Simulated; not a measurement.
# AlSiH (singlet): correlated methods under varied settings at distance Al2–H3 = 2.545 Å

Aim: run AlSiH (singlet) at one geometry under a spread of methods and options, and see what each costs and gives.

Program: an electronic-structure code, Gaussian basis. Level of theory: the settings change from run to run. These are calculated values, not measurements.

24 further runs of the same task are left out: 17 that didn't finish, 7 set aside as unsound or not needed.

### 1 What is computed

The geometry derives from a PBE0/def2-TZVP stationary point (not a proven minimum). One bond is set to the value named and the two fragments are kept rigid.

3 atoms, charge 0, spin multiplicity 1.

Atoms are counted from 1 here; the program's logs count them from 0.

Bond lengths: Si1–Al2 2.354 Å.

### 2 NEVPT2(2,3)/6-31G

Contents of in.yaml:

```yaml
crystal:
  periodic: [false, false, false]
  atoms:
    - {symbol: Si, position_ang: [0.000000, 0.000000, -2.417536]}
    - {symbol: Al, position_ang: [0.000000, 0.000000, -0.063732]}
    - {symbol: H, position_ang: [0.000000, 0.000000, 2.481268]}
basis:
  gaussian: {orbitals: 6-31G}
correlation: {method: sc_nevpt2, electrons: all, active_space: {window: {electrons: 2, orbitals: 3}, states: [{multiplicity: 1, weights: [1, 1]}, {multiplicity: 3, weights: [1]}]}}
scf: {lower_state_search: full}
```

Started as:

```
dft run in.yaml --threads 1 --pin off --events-out ev --progress --plain --max-ram 2393MiB
```

Output, cut to the lines that bear on the results:

```text
Functional definition: HF
  name "HF"
  cite "Fock, Z. Phys. 61, 126 (1930) doi:10.1007/BF01340294"
  parent pbe
[...]
541 factors; integrals over basis functions are off by at most 9.5e-8 eV
[...]
mean field -14453.75030835 eV, -531.1655267278 hartree, gradient 2.2e-6 eV, S^2 0.000000; 4 other end points of the search recorded, 0 dependent functions left out; unrestricted orbitals would lower it
reference -14453.75030835 eV, -531.1655267278 hartree; 14, 14 occupied and 14, 14 virtual orbitals, 541 factors
state -14454.30826234 eV, -531.1860311591 hartree
state -14454.11832898 eV, -531.1790512366 hartree
state -14454.30826234 eV, -531.1860311591 hartree; corrected -14456.45660548 eV, -531.2649813133 hartree
state -14454.11832898 eV, -531.1790512366 hartree; corrected -14456.50405296 eV, -531.2667249757 hartree
state -14454.88357762 eV, -531.2071736056 hartree
state -14454.88357762 eV, -531.2071736056 hartree; corrected -14457.17875788 eV, -531.2915199243 hartree
state -14454.25237501 eV, -531.1839773376 hartree
state -14453.52550878 eV, -531.1572654963 hartree
state -14454.25237501 eV, -531.1839773376 hartree; corrected -14456.31840626 eV, -531.2599025856 hartree
state -14453.52550878 eV, -531.1572654963 hartree; corrected -14455.71483764 eV, -531.2377218480 hartree
state -14453.64042372 eV, -531.1614885423 hartree
state -14453.64042372 eV, -531.1614885423 hartree; corrected -14455.88323905 eV, -531.2439104853 hartree
state -14454.30826234 eV, -531.1860311591 hartree; corrected -14456.45660548 eV, -531.2649813133 hartree
state -14454.11832898 eV, -531.1790512366 hartree; corrected -14456.50405296 eV, -531.2667249757 hartree
state -14454.88357762 eV, -531.2071736056 hartree; corrected -14457.17875788 eV, -531.2915199243 hartree
Total energy: -14456.71313877 eV, -531.2744087378 hartree
```

Wall time 1.2 s (1 thread of Arm Neoverse V2, shared host).

From the report: 5 determinants; active occupations (of the averaged states) 1.15, 0.83, 0.02.

### 3 HF/STO-3G

Contents of in.yaml:

```yaml
crystal:
  periodic: [false, false, false]
  atoms:
    - {symbol: Si, position_ang: [0.000000, 0.000000, -2.417536]}
    - {symbol: Al, position_ang: [0.000000, 0.000000, -0.063732]}
    - {symbol: H, position_ang: [0.000000, 0.000000, 2.481268]}
basis:
  gaussian: {orbitals: STO-3G}
magnetization: {spin_polarized: true, initial_magnetization: 0}
hamiltonian: {xc: hf}
scf: {lower_state_search: off}
output: {orbitals: {seedname: orbitals}}
```

Launched as before.

Output:

```text
Functional definition: HF
  name "HF"
  cite "Fock, Z. Phys. 61, 126 (1930) doi:10.1007/BF01340294"
  parent pbe
  exchange = exact_x
  correlation = 0
these checks for a lower state are left out or cut short: stability, starts, cluster_reference, orbital_swaps, neighbouring_geometries, increment
196 factors; integrals over basis functions are off by at most 5.1e-5 eV
mean field evaluation 1: about -14277.9328 eV, gradient 1.0e1 eV
mean field evaluation 2: about -14277.9422 eV, gradient 1.0e1 eV
mean field evaluation 4: about -14280.2250 eV, gradient 8.6e-1 eV
mean field evaluation 8: about -14280.2439 eV, gradient 2.0e-2 eV
mean field -14280.24387163 eV, -524.7892827855 hartree, gradient 2.1e-6 eV, S^2 0.000000; 0 other end points of the search recorded, 0 dependent functions left out
reference -14280.24387163 eV, -524.7892827855 hartree; 14, 14 occupied and 5, 5 virtual orbitals, 196 factors
Total energy: -14280.24387163 eV, -524.7892827855 hartree
Checks for a lower state left out: stability, starts, cluster_reference, orbital_swaps, neighbouring_geometries, increment
```

Run time: 0.06 s. Hardware: 1 thread of Arm Neoverse V2, shared host.

From the report: ⟨S²⟩ of the determinant 0.000 (pure singlet: 0.00).

### 4 CCSD on RHF/def2-mTZVP

Contents of in.yaml:

```yaml
crystal:
  periodic: [false, false, false]
  atoms:
    - {symbol: Si, position_ang: [0.000000, 0.000000, -2.417536]}
    - {symbol: Al, position_ang: [0.000000, 0.000000, -0.063732]}
    - {symbol: H, position_ang: [0.000000, 0.000000, 2.481268]}
basis:
  gaussian: {orbitals: def2-mTZVP}
magnetization: {spin_polarized: false}
correlation: {method: ccsd, electrons: valence}
output: {forces: true}
```

The command is unchanged.

Output, cut to the lines that bear on the results:

```text
Functional definition: HF
  name "HF"
  cite "Fock, Z. Phys. 61, 126 (1930) doi:10.1007/BF01340294"
  parent pbe
[...]
410 factors; integrals over basis functions are off by at most 9.1e-4 eV
[...]
mean field -14455.07109566 eV, -531.2140647665 hartree, gradient 4.7e-6 eV, S^2 0.000000; 3 other end points of the search recorded, 0 dependent functions left out; unrestricted orbitals would lower it
determinant -14455.07109566 eV, -531.2140647665 hartree, with singles and doubles -14459.54936546 eV, -531.3786381462 hartree
determinant -14450.23136142 eV, -531.0362078135 hartree, with singles and doubles -14455.55213610 eV, -531.2317426763 hartree
[...]
unrestricted determinant -14456.44280213 eV, -531.2644740496 hartree, S^2 1.7642
10 core orbitals not correlated: weight in the atoms' cores, before any rotation towards them, 1.000 or more for the frozen orbitals, at most 0.000 for the correlated occupied ones
reference -14455.07109566 eV, -531.2140647665 hartree; 4, 4 occupied and 33, 33 virtual orbitals, 410 factors
second order -3.31076133 eV of doubles, -0.00000000 eV of singles
cycle   1  -4.45330614 eV  change   -3.8e-2 eV  update   2.0e-2
[...]
cycle  14  -4.46879538 eV  change   -1.7e-7 eV  update   1.1e-6
WARN: the results are in doubt because among natural orbitals full CI differs from the method by -0.084 eV
[...]
Total energy: -14459.53989105 eV, -531.3782899678 hartree
Atom 0 at     0.000000     0.000000    -2.417536 Å, force    -0.000000     0.000000    -0.390954 eV/Å
Atom 1 at     0.000000     0.000000    -0.063732 Å, force     0.000000    -0.000000     2.167277 eV/Å
Atom 2 at     0.000000     0.000000     2.481268 Å, force    -0.000000     0.000000    -1.776324 eV/Å
Dipole moment:     0.000000     0.000000    -0.147244 e Å
In doubt: among natural orbitals full CI differs from the method by -0.084 eV
```

It took 2.9 s on 1 thread of Arm Neoverse V2, shared host.

From the report: correlation -4.4688 eV; T1 0.042; largest double amplitude 0.24. The program marks this result as in doubt; its last lines say why.

### 5 CCSDT(Q) on RHF/6-31G

in.yaml, as its differences from that of step 4:

```diff
@@ -7,5 +7,5 @@
 basis:
-  gaussian: {orbitals: def2-mTZVP}
+  gaussian: {orbitals: 6-31G}
 magnetization: {spin_polarized: false}
-correlation: {method: ccsd, electrons: valence}
-output: {forces: true}
+correlation: {method: ccsdt_q, electrons: valence}
+accuracy: high
```

Same command.

Output, cut to the lines that bear on the results:

```text
Functional definition: HF
  name "HF"
  cite "Fock, Z. Phys. 61, 126 (1930) doi:10.1007/BF01340294"
  parent pbe
[...]
566 factors; integrals over basis functions are off by at most 2.9e-9 eV
[...]
mean field -14453.75030837 eV, -531.1655267288 hartree, gradient 2.8e-8 eV, S^2 0.000000; 4 other end points of the search recorded, 0 dependent functions left out; unrestricted orbitals would lower it
determinant -14453.75030837 eV, -531.1655267288 hartree, with singles and doubles -14457.08982009 eV, -531.2882515208 hartree
determinant -14448.96063344 eV, -530.9895094215 hartree, with singles and doubles -14453.32092656 eV, -531.1497472382 hartree
[...]
unrestricted determinant -14454.99334025 eV, -531.2112073077 hartree, S^2 1.7282
10 core orbitals not correlated: weight in the atoms' cores, before any rotation towards them, 1.000 or more for the frozen orbitals, at most 0.000 for the correlated occupied ones
reference -14453.75030837 eV, -531.1655267288 hartree; 4, 4 occupied and 14, 14 virtual orbitals, 566 factors
second order -2.29604298 eV of doubles, -0.00000000 eV of singles
cycle   1  -2.81802478 eV  change   -5.2e-1 eV  update   1.3e-1
[...]
cycle  43  -3.57346418 eV  change   1.7e-10 eV  update  1.5e-10
perturbative correction -0.04835018 eV, -0.0017768363 hartree
WARN: these amplitudes may be one of several solutions (largest doubles amplitude 0.60, level shift 0.00 eV)
Total energy: -14457.37212273 eV, -531.2986259517 hartree
```

It took 2.1 s on 1 thread of Arm Neoverse V2, shared host.

From the report: correlation -3.6218 eV; T1 0.044; largest double amplitude 0.60. The report flags that the cluster equations may have other roots.

### 6 CCSDT(Q)/B/6-31G

in.yaml, as its differences from that of step 5:

```diff
@@ -9,3 +9,5 @@
 magnetization: {spin_polarized: false}
-correlation: {method: ccsdt_q, electrons: valence}
+hamiltonian: {xc: {name: PBE}, pseudopotentials: {relativity: scalar}}
+correlation: {method: ccsdt_q_b, electrons: valence}
 accuracy: high
+output: {forces: true}
```

The command is unchanged.

Output, cut to the lines that bear on the results:

```text
Functional definition: PBE
  name "PBE"
  cite "Perdew, Burke & Ernzerhof, Phys. Rev. Lett. 77, 3865 (1996) doi:10.1103/PhysRevLett.77.3865"
  parent pbe
[...]
566 factors; integrals over basis functions are off by at most 2.9e-9 eV
[...]
mean field -14501.92361168 eV, -532.9358629724 hartree, gradient 1.3e-8 eV, S^2 0.000000; 4 other end points of the search recorded, 0 dependent functions left out; unrestricted orbitals would lower it
unrestricted determinant -14480.62673473 eV, -532.1532171798 hartree, S^2 1.7301
10 core orbitals not correlated: weight in the atoms' cores, before any rotation towards them, 1.000 or more for the frozen orbitals, at most 0.000 for the correlated occupied ones
reference -14478.89001351 eV, -532.0893938523 hartree; 4, 4 occupied and 14, 14 virtual orbitals, 566 factors
second order -2.70784868 eV of doubles, -0.27815870 eV of singles
cycle   1  -3.27065373 eV  change   -3.0e-1 eV  update   1.3e-1
[...]
cycle  39  -3.94566340 eV  change  -2.9e-10 eV  update  1.4e-10
perturbative correction -0.05444322 eV, -0.0020007515 hartree
WARN: these amplitudes may be one of several solutions (largest doubles amplitude 0.60, level shift 0.00 eV)
[...]
Total energy: -14482.89012012 eV, -532.2363950590 hartree
Relativity: scalar
Atom 0 at     0.000000     0.000000    -2.417536 Å, force    -0.000000     0.000000    -1.433937 eV/Å
Atom 1 at     0.000000     0.000000    -0.063732 Å, force    -0.000000     0.000000     2.982489 eV/Å
Atom 2 at     0.000000     0.000000     2.481268 Å, force    -0.000000     0.000000    -1.548553 eV/Å
Dipole moment:     0.000000     0.000000    -0.100909 e Å
```

Run time: 8 s. Hardware: 1 thread of Arm Neoverse V2, shared host.

From the report: correlation -4.0001 eV; T1 0.016; largest double amplitude 0.60. The orbitals are Kohn-Sham ones, so correlation energy and T1 don't compare with those on Hartree-Fock orbitals. The report flags that the cluster equations may have other roots.

### 7 CCSD(T) on UHF/aug-cc-pVDZ

Contents of in.yaml:

```yaml
crystal:
  periodic: [false, false, false]
  atoms:
    - {symbol: Si, position_ang: [0.000000, 0.000000, -2.417536]}
    - {symbol: Al, position_ang: [0.000000, 0.000000, -0.063732]}
    - {symbol: H, position_ang: [0.000000, 0.000000, 2.481268]}
basis:
  gaussian: {orbitals: aug-cc-pVDZ}
magnetization: {spin_polarized: true, initial_magnetization: 0}
correlation: {method: ccsd_t, electrons: valence}
```

Launched as before.

Output, cut to the lines that bear on the results:

```text
Functional definition: HF
  name "HF"
  cite "Fock, Z. Phys. 61, 126 (1930) doi:10.1007/BF01340294"
  parent pbe
[...]
636 factors; integrals over basis functions are off by at most 5.9e-4 eV
[...]
mean field -14456.78816105 eV, -531.2771657556 hartree, gradient 1.9e-6 eV, S^2 1.752683; 22 other end points of the search recorded, 0 dependent functions left out
determinant -14456.78816105 eV, -531.2771657556 hartree, with singles and doubles -14460.83291048 eV, -531.4258075554 hartree
determinant -14456.07390029 eV, -531.2509171568 hartree, with singles and doubles -14459.60591218 eV, -531.3807161995 hartree
determinant -14455.84103225 eV, -531.2423594141 hartree, with singles and doubles -14460.29078720 eV, -531.4058848924 hartree
determinant -14455.47916898 eV, -531.2290611842 hartree, with singles and doubles -14459.46934498 eV, -531.3756974478 hartree
determinant -14455.45641318 eV, -531.2282249241 hartree, with singles and doubles -14459.40781836 eV, -531.3734363863 hartree
[...]
determinant -14455.35490462 eV, -531.2244945535 hartree, with singles and doubles -14460.43270373 eV, -531.4111002288 hartree
determinant -14456.33216645 eV, -531.2604082632 hartree, with singles and doubles -14460.97121432 eV, -531.4308901281 hartree
10 core orbitals not correlated: weight in the atoms' cores, before any rotation towards them, 1.000 or more for the frozen orbitals, at most 0.000 for the correlated occupied ones
reference -14456.78816105 eV, -531.2771657556 hartree; 4, 4 occupied and 49, 49 virtual orbitals, 636 factors
second order -2.85181750 eV of doubles, -0.00000000 eV of singles
cycle   1  -4.10471977 eV  change    3.7e-6 eV  update   5.2e-6
[...]
cycle   4  -4.10470378 eV  change    3.0e-6 eV  update   1.3e-6
perturbative correction -0.30490014 eV, -0.0112048734 hartree
WARN: in the space of 8 natural orbitals, full CI finds another state of this spin 0.098 eV below this run's state, or below the method's energy where it doesn't find this run's state
WARN: the results are in doubt because among natural orbitals full CI differs from the method by +0.721 eV
Total energy: -14461.19776497 eV, -531.4392157107 hartree
In doubt: among natural orbitals full CI differs from the method by +0.721 eV
```

Wall time 25 s (1 thread of Arm Neoverse V2, shared host).

From the report: ⟨S²⟩ of the determinant 1.753 (pure singlet: 0.00); correlation -4.4096 eV; T1 0.087; largest double amplitude 0.10. The determinant is far from a pure spin state, so its energy mixes those of several spin states (harmless only where they are near-degenerate, as at dissociation). Mind the lines of doubt at the end of the log.

### 8 All runs side by side

Where basis and cores are those of an earlier FCI/6-31G run (-14457.3878 eV), and the state is the same kind, the miss against it is given. † marks a result that the program doubts.

```
                                               level  correlated  functions  energy (eV)  from FCI (meV)    time
          NEVPT2(2,3)/6-31G (mean of several states)         all         28  -14456.7131                   1.2 s
                                           HF/STO-3G                     19  -14280.2439                  0.06 s
                            CCSD on RHF/def2-mTZVP †     valence         47  -14459.5399                   2.9 s
                             CCSDT(Q) on RHF/6-31G †     valence         28  -14457.3721            15.7   2.1 s
CCSDT(Q)/B/6-31G (on PBE orbitals, relativity set) †     valence         28  -14482.8901                     8 s
                        CCSD(T) on UHF/aug-cc-pVDZ †     valence         63  -14461.1978                    25 s
```

### 9 What came out

| quantity | value |
| --- | --- |
| runs | 6 |
| quickest | HF/STO-3G, 0.06 s |
| slowest | CCSD(T) on UHF/aug-cc-pVDZ †, 25 s |

**Reading.** Total energies in different bases, with other cores or another treatment of relativity can't be set against each other. CCSD(T) on UHF/aug-cc-pVDZ † took 417 times as long as HF/STO-3G; the jobs differ in more than the method.
